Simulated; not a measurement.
**SiPH₃ (triplet): trial inputs and their diagnosis at a displaced geometry (v2)**

2 inputs are run for SiPH₃ (triplet) as typed; the log has to tell whether the result can be used and what must change.

Computed with an electronic-structure code, Gaussian basis. Level: the settings change from run to run.

17 further runs of the same task are left out: 8 that didn't finish, 9 set aside as unsound or not needed. Runs told in other sessions of the task aren't counted.

### Step 1. What is computed

The geometry is a PBE0/def2-TZVP stationary point (not a proven minimum) with its atoms shifted at random (size 0.100 Å).

5 atoms, charge 0, spin multiplicity 3.

Atoms are counted from 1 here; the program's logs count them from 0.

Bond lengths: Si1–P2 2.223 Å, Si1–H3 1.478 Å, Si1–H4 1.437 Å, P2–H5 1.394 Å. Angles: P2–Si1–H3 112.7°, P2–Si1–H4 113.7°, H3–Si1–H4 108.1°, Si1–P2–H5 103.7°.

### Step 2. Try 1

File in.yaml:

```yaml
crystal:
  periodic: [false, false, false]
  atoms:
    - {symbol: Si, position_ang: [-0.029663, -0.000901, 1.131551]}
    - {symbol: P, position_ang: [0.031268, 0.007473, -1.090698]}
    - {symbol: H, position_ang: [0.545902, -1.231365, 1.713454]}
    - {symbol: H, position_ang: [0.629025, 1.126186, 1.731669]}
    - {symbol: H, position_ang: [-1.309248, -0.099346, -1.458056]}
basis:
  gaussian: {orbitals: STO-3G}
magnetization: {spin_polarized: false, initial_magnetization: 2}
correlation: {active_space: {ras: {orbitals: [5, 2, 4], electrons: 32, max_holes: 2, max_particles: 2}, fixed_orbitals: true}}
output: {forces: true}
```

The run is started by

```sh
$ dft run in.yaml --threads 1 --pin off --events-out ev --progress --plain --max-ram 2393MiB
```

Log:

```text
Functional definition: HF
  name "HF"
  cite "Fock, Z. Phys. 61, 126 (1930) doi:10.1007/BF01340294"
  parent pbe
  exchange = exact_x
  correlation = 0
227 factors; integrals over basis functions are off by at most 3.0e-5 eV
mean field evaluation 1: about -16984.3440 eV, gradient 6.3e0 eV
mean field evaluation 2: about -16984.3624 eV, gradient 6.3e0 eV
mean field evaluation 4: about -16984.8045 eV, gradient 3.9e-1 eV
mean field evaluation 8: about -16984.8058 eV, gradient 1.6e-6 eV
mean field -16984.80575645 eV, -624.1800988346 hartree, gradient 5.3e-6 eV, S^2 2.000000; 0 other end points of the search recorded, 0 dependent functions left out
reference -16984.80575645 eV, -624.1800988346 hartree; 17, 15 occupied and 4, 6 virtual orbitals, 227 factors
Error: 32 electrons in 11 orbitals form no window around the highest filled level of the reference
```

Run time: 0.09 s. Hardware: 1 thread of Arm Neoverse V2, shared host.

What is wrong: The run stopped with an error. The electron count of the restricted space is wrong. To mend it, count the correlated electrons again.

### Step 3. Try 2

File in.yaml:

```yaml
crystal:
  periodic: [false, false, false]
  atoms:
    - {symbol: Si, position_ang: [-0.029663, -0.000901, 1.131551]}
    - {symbol: P, position_ang: [0.031268, 0.007473, -1.090698]}
    - {symbol: H, position_ang: [0.545902, -1.231365, 1.713454]}
    - {symbol: H, position_ang: [0.629025, 1.126186, 1.731669]}
    - {symbol: H, position_ang: [-1.309248, -0.099346, -1.458056]}
basis:
  gaussian: {orbitals: def2-mTZVP}
magnetization: {spin_polarized: false, initial_magnetization: 2}
correlation: {method: sc_nevpt2, electrons: outside_noble_gas, active_space: {window: {electrons: 4, orbitals: 4}, states: [{multiplicity: 3, weights: [1, 1]}], root: 2}}
```

The command is unchanged.

Log:

```text
Error: the active space averages no state 2, counted from zero
```

Wall time 0.03 s (1 thread of Arm Neoverse V2, shared host).

What is wrong: The run was refused. The root asked for lies beyond the states averaged. Fix: average more states or name a lower root.

### Step 4. Summary

```
try                   level                ended                                                cause    time
  1             CISD/STO-3G  stopped by an error  the electron count of the restricted space is wrong  0.09 s
  2  NEVPT2(4,4)/def2-mTZVP              refused   the root asked for lies beyond the states averaged  0.03 s
```

1 stopped by an error, 1 refused.
